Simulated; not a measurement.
# C5H12S: single points with varied inputs

Aim: run C5H12S under a spread of inputs, and see what each costs and gives.

Program: an electronic-structure code, Gaussian basis. Level of theory: the settings change from run to run. These are calculated values, not measurements.

## 1. The relaxed structure

The structure was relaxed beforehand with PBE0-D4 in a triple-zeta def2 set.

SMILES `CCC(C)(C)S`, 18 atoms, charge 0, spin multiplicity 1.

Atoms are counted from 1 here; the program's logs count them from 0.

Bond lengths: C1–C2 1.517 Å, C1–H7 1.092 Å, C1–H8 1.092 Å, C1–H9 1.092 Å, C2–C3 1.532 Å, C2–H10 1.098 Å, C2–H11 1.094 Å, C3–C4 1.524 Å, C3–C5 1.521 Å, C3–S6 1.837 Å, C4–H12 1.092 Å, C4–H13 1.094 Å, C4–H14 1.093 Å, C5–H15 1.091 Å, C5–H16 1.091 Å, C5–H17 1.095 Å, S6–H18 1.342 Å. Angles: C2–C1–H7 111.2°, C2–C1–H8 110.3°, C2–C1–H9 112.2°, H7–C1–H8 107.3°, H7–C1–H9 108.3°, H8–C1–H9 107.3°, C1–C2–C3 116.5°, C1–C2–H10 109.2°, C1–C2–H11 109.3°, C3–C2–H10 106.9°, C3–C2–H11 108.0°, H10–C2–H11 106.5°, C2–C3–C4 108.9°, C2–C3–C5 111.9°, C2–C3–S6 111.3°, C4–C3–C5 109.8°, C4–C3–S6 104.6°, C5–C3–S6 110.0° and more.

## 2. revPBE/6-31G

Options: unrestricted orbitals, atoms shaken by 0.03 Å, D3(BJ) with three-body dispersion, high accuracy.

in.yaml reads:

```yaml
crystal:
  periodic: [false, false, false]
  atoms:
    - {symbol: C, position_ang: [-0.414791, 0.719641, -1.878850]}
    - {symbol: C, position_ang: [0.482193, -0.068353, -1.002472]}
    - {symbol: C, position_ang: [-0.053787, -0.365745, 0.457018]}
    - {symbol: C, position_ang: [0.996223, -1.189059, 1.163819]}
    - {symbol: C, position_ang: [-0.237634, 0.914314, 1.255892]}
    - {symbol: S, position_ang: [-1.595404, -1.424962, 0.413698]}
    - {symbol: H, position_ang: [-1.369199, 0.138141, -2.034417]}
    - {symbol: H, position_ang: [-0.028741, 0.835203, -2.823370]}
    - {symbol: H, position_ang: [-0.630784, 1.738337, -1.470434]}
    - {symbol: H, position_ang: [1.425295, 0.492621, -0.867157]}
    - {symbol: H, position_ang: [0.686997, -1.031366, -1.442854]}
    - {symbol: H, position_ang: [0.723233, -1.429279, 2.174449]}
    - {symbol: H, position_ang: [2.012926, -0.650898, 1.187959]}
    - {symbol: H, position_ang: [1.142685, -2.177949, 0.685661]}
    - {symbol: H, position_ang: [-1.034304, 1.539184, 0.742641]}
    - {symbol: H, position_ang: [-0.582692, 0.701361, 2.259941]}
    - {symbol: H, position_ang: [0.617631, 1.495409, 1.247781]}
    - {symbol: H, position_ang: [-2.333904, -0.500000, -0.040868]}
basis:
  gaussian: {orbitals: 6-31G}
magnetization: {spin_polarized: true, initial_magnetization: 0}
hamiltonian: {xc: {name: revPBE}, dispersion: d3bjatm}
accuracy: high
```

Started as:

```console
dft run in.yaml --threads 2 --pin off --events-out ev --progress --plain --max-ram 31744MiB --backend cpu
```

Output:

```text
Functional definition: revPBE
  name "revPBE"
  cite "Zhang & Yang, Phys. Rev. Lett. 80, 890 (1998) doi:10.1103/PhysRevLett.80.890"
  cite "Perdew, Burke & Ernzerhof, Phys. Rev. Lett. 77, 3865 (1996) doi:10.1103/PhysRevLett.77.3865"
  parameter kappa = 1.245
  parameter beta = 0.06672455060314922
  exchange = pbe_x(kappa = kappa, mu = beta*pi^2/3)
  correlation = pbe_c(beta = beta)
2286 factors; integrals over basis functions are off by at most 4.1e-9 eV
mean field evaluation 1: about -16197.6788 eV, gradient 4.9e1 eV
mean field evaluation 2: about -16182.3975 eV, gradient 7.0e1 eV
mean field evaluation 4: about -16209.8023 eV, gradient 4.2e0 eV
mean field evaluation 8: about -16209.8557 eV, gradient 3.1e-2 eV
mean field evaluation 16: about -16209.8557 eV, gradient 1.9e-6 eV
mean field -16209.85570112 eV, -595.7012095813 hartree, gradient 7.5e-8 eV, S^2 0.000000; 0 other end points of the search recorded, 0 dependent functions left out
reference -16209.85570475 eV, -595.7012097146 hartree; 29, 29 occupied and 53, 53 virtual orbitals, 2286 factors
Total energy: -16211.04622153 eV, -595.7449603995 hartree
```

Wall time 7 s (2 threads of AMD EPYC 7R13, shared host); peak memory 0.4 GiB.

⟨S²⟩ 0.000.

## 3. SPW92/aug-pcseg-2

Set apart from the defaults: unrestricted orbitals, atoms shaken by 0.15 Å, high accuracy.

in.yaml reads:

```yaml
crystal:
  periodic: [false, false, false]
  atoms:
    - {symbol: C, position_ang: [-0.594688, 0.876952, -1.942480]}
    - {symbol: C, position_ang: [0.741822, -0.206687, -0.863221]}
    - {symbol: C, position_ang: [-0.057715, -0.357479, 0.494260]}
    - {symbol: C, position_ang: [1.317208, -1.282955, 1.062522]}
    - {symbol: C, position_ang: [-0.319509, 0.856867, 1.314429]}
    - {symbol: S, position_ang: [-1.583258, -1.272505, 0.629441]}
    - {symbol: H, position_ang: [-1.340309, 0.172568, -1.951731]}
    - {symbol: H, position_ang: [-0.099640, 1.082282, -2.727837]}
    - {symbol: H, position_ang: [-0.547309, 1.835904, -1.293397]}
    - {symbol: H, position_ang: [1.362841, 0.693833, -0.868258]}
    - {symbol: H, position_ang: [1.008897, -1.311807, -1.301731]}
    - {symbol: H, position_ang: [0.681440, -1.281829, 2.279594]}
    - {symbol: H, position_ang: [1.979501, -0.831841, 1.361941]}
    - {symbol: H, position_ang: [1.218172, -2.265761, 0.635475]}
    - {symbol: H, position_ang: [-1.107271, 1.679350, 0.914355]}
    - {symbol: H, position_ang: [-0.629632, 0.653240, 2.303255]}
    - {symbol: H, position_ang: [0.798723, 1.789624, 1.256074]}
    - {symbol: H, position_ang: [-2.206276, -0.308064, 0.094724]}
basis:
  gaussian: {orbitals: aug-pcseg-2}
magnetization: {spin_polarized: true, initial_magnetization: 0}
hamiltonian: {xc: {name: SPW92}}
accuracy: high
```

Started as:

```console
dft run in.yaml --threads 2 --pin off --events-out ev --progress --plain --max-ram 31744MiB --backend cuda --devices 0, --max-vram 18GiB
```

Output:

```text
Functional definition: SPW92
  name "SPW92"
  cite "Dirac, Proc. Camb. Phil. Soc. 26, 376 (1930) doi:10.1017/S0305004100016108"
  cite "Slater, Phys. Rev. 81, 385 (1951) doi:10.1103/PhysRev.81.385"
  cite "Perdew & Wang, Phys. Rev. B 45, 13244 (1992) doi:10.1103/PhysRevB.45.13244"
  exchange = slater_x
  correlation = pw_c
8188 factors; integrals over basis functions are off by at most 3.9e-9 eV
mean field evaluation 1: about -16092.6802 eV, gradient 7.7e1 eV
mean field evaluation 2: about -15943.4653 eV, gradient 1.7e2 eV
mean field evaluation 4: about -16118.5595 eV, gradient 2.7e1 eV
mean field evaluation 8: about -16122.4010 eV, gradient 5.3e-1 eV
mean field evaluation 16: about -16122.4000 eV, gradient 3.1e-4 eV
mean field -16122.39998741 eV, -592.4872713821 hartree, gradient 4.2e-8 eV, S^2 0.000000; 0 other end points of the search recorded, 0 dependent functions left out
reference -16122.39999537 eV, -592.4872716746 hartree; 29, 29 occupied and 527, 527 virtual orbitals, 8188 factors
Total energy: -16122.39999537 eV, -592.4872716746 hartree
```

Wall time 15 s (1 × H100 (card shared with other runs) with 2 threads of AMD EPYC 7R13, shared host); peak host memory 2.1 GiB.

⟨S²⟩ 0.000.

## 4. r2SCAN/def2-mTZVP

in.yaml reads:

```yaml
crystal:
  periodic: [false, false, false]
  atoms:
    - {symbol: C, position_ang: [-0.431094, 0.732408, -1.873075]}
    - {symbol: C, position_ang: [0.491674, -0.068479, -0.974315]}
    - {symbol: C, position_ang: [-0.011598, -0.350237, 0.445071]}
    - {symbol: C, position_ang: [1.021144, -1.201451, 1.174881]}
    - {symbol: C, position_ang: [-0.266099, 0.932084, 1.222975]}
    - {symbol: S, position_ang: [-1.529830, -1.383345, 0.421637]}
    - {symbol: H, position_ang: [-1.374101, 0.207372, -2.040854]}
    - {symbol: H, position_ang: [0.032506, 0.888858, -2.849360]}
    - {symbol: H, position_ang: [-0.656342, 1.717983, -1.459129]}
    - {symbol: H, position_ang: [1.448254, 0.460997, -0.874249]}
    - {symbol: H, position_ang: [0.716418, -1.028221, -1.449263]}
    - {symbol: H, position_ang: [0.700753, -1.423170, 2.194814]}
    - {symbol: H, position_ang: [1.971523, -0.662540, 1.222517]}
    - {symbol: H, position_ang: [1.194671, -2.146410, 0.654416]}
    - {symbol: H, position_ang: [-1.046809, 1.540295, 0.762991]}
    - {symbol: H, position_ang: [-0.575428, 0.706645, 2.244668]}
    - {symbol: H, position_ang: [0.649395, 1.532212, 1.262346]}
    - {symbol: H, position_ang: [-2.372638, -0.443599, -0.034168]}
basis:
  gaussian: {orbitals: def2-mTZVP}
hamiltonian: {xc: {name: r2SCAN}}
```

Started as:

```console
dft run in.yaml --threads 2 --pin off --events-out ev --progress --plain --max-ram 31744MiB --backend cpu
```

Output:

```text
Functional definition: r2SCAN
  name "r2SCAN"
  cite "Furness, Kaplan, Ning, Perdew & Sun, J. Phys. Chem. Lett. 11, 8208 (2020) doi:10.1021/acs.jpclett.0c02405"
  cite "Furness, Kaplan, Ning, Perdew & Sun, J. Phys. Chem. Lett. 11, 9248 (2020) doi:10.1021/acs.jpclett.0c03077"
  parent r2scan
  parameter k0 = 0.174
  parameter k1 = 0.065
  parameter a1 = 4.9479
  exchange = r2scan_x(k0 = k0, k1 = k1, a1 = a1)
  correlation = r2scan_c
1674 factors; their error is unknown
mean field evaluation 1: about -16195.7115 eV, gradient 8.8e1 eV
mean field evaluation 2: about -16170.1654 eV, gradient 1.3e2 eV
mean field evaluation 4: about -16213.7500 eV, gradient 9.8e0 eV
mean field evaluation 8: about -16213.9768 eV, gradient 2.1e-1 eV
mean field evaluation 16: about -16213.8638 eV, gradient 6.4e-4 eV
mean field -16213.86379064 eV, -595.8485041544 hartree, gradient 5.8e-5 eV, S^2 0.000000; 0 other end points of the search recorded, 0 dependent functions left out
reference -16213.86380416 eV, -595.8485046513 hartree; 29, 29 occupied and 124, 124 virtual orbitals, 1674 factors
Total energy: -16213.86380416 eV, -595.8485046513 hartree
```

It took 4.7 s on 2 threads of AMD EPYC 7R13, shared host; peak memory 0.27 GiB.

## 5. r2SCAN50/def2-SVPD

Options: atoms shaken by 0.03 Å, D3(BJ) with three-body dispersion.

in.yaml reads:

```yaml
crystal:
  periodic: [false, false, false]
  atoms:
    - {symbol: C, position_ang: [-0.460849, 0.756826, -1.876060]}
    - {symbol: C, position_ang: [0.500754, -0.081691, -0.961382]}
    - {symbol: C, position_ang: [-0.001527, -0.353844, 0.462248]}
    - {symbol: C, position_ang: [1.079503, -1.171600, 1.148855]}
    - {symbol: C, position_ang: [-0.258403, 0.918749, 1.233024]}
    - {symbol: S, position_ang: [-1.523814, -1.421156, 0.424846]}
    - {symbol: H, position_ang: [-1.380794, 0.194552, -2.072677]}
    - {symbol: H, position_ang: [0.068044, 0.853604, -2.841643]}
    - {symbol: H, position_ang: [-0.686666, 1.732378, -1.450331]}
    - {symbol: H, position_ang: [1.467429, 0.421916, -0.908774]}
    - {symbol: H, position_ang: [0.727061, -1.039256, -1.439492]}
    - {symbol: H, position_ang: [0.734049, -1.390489, 2.206146]}
    - {symbol: H, position_ang: [1.996778, -0.654536, 1.194043]}
    - {symbol: H, position_ang: [1.164130, -2.146681, 0.651326]}
    - {symbol: H, position_ang: [-1.080691, 1.543410, 0.715033]}
    - {symbol: H, position_ang: [-0.578389, 0.685346, 2.250600]}
    - {symbol: H, position_ang: [0.660495, 1.546456, 1.261982]}
    - {symbol: H, position_ang: [-2.433692, -0.485526, -0.031341]}
basis:
  gaussian: {orbitals: def2-SVPD}
hamiltonian: {xc: {name: r2SCAN50}, dispersion: d3bjatm}
```

The command is unchanged.

Output (excerpt; [...] marks lines left out):

```text
Functional definition: r2SCAN50
  name "r2SCAN50"
  cite "Bursch, Neugebauer, Ehlert & Grimme, J. Chem. Phys. 156, 134105 (2022) doi:10.1063/5.0086040"
  cite "Furness, Kaplan, Ning, Perdew & Sun, J. Phys. Chem. Lett. 11, 8208 (2020) doi:10.1021/acs.jpclett.0c02405"
  cite "Furness, Kaplan, Ning, Perdew & Sun, J. Phys. Chem. Lett. 11, 9248 (2020) doi:10.1021/acs.jpclett.0c03077"
  parent r2scan
[...]
2046 factors; their error is unknown
[...]
mean field -16204.67599439 eV, -595.5108588700 hartree, gradient 4.8e-5 eV, S^2 0.000000; 0 other end points of the search recorded, 0 dependent functions left out
reference -16204.67600629 eV, -595.5108593074 hartree; 29, 29 occupied and 194, 194 virtual orbitals, 2046 factors
Total energy: -16204.84688159 eV, -595.5171388587 hartree
```

Wall time 9.5 s (2 threads of AMD EPYC 7R13, shared host); peak memory 0.6 GiB.

(Part 1 of 2 ends here.)
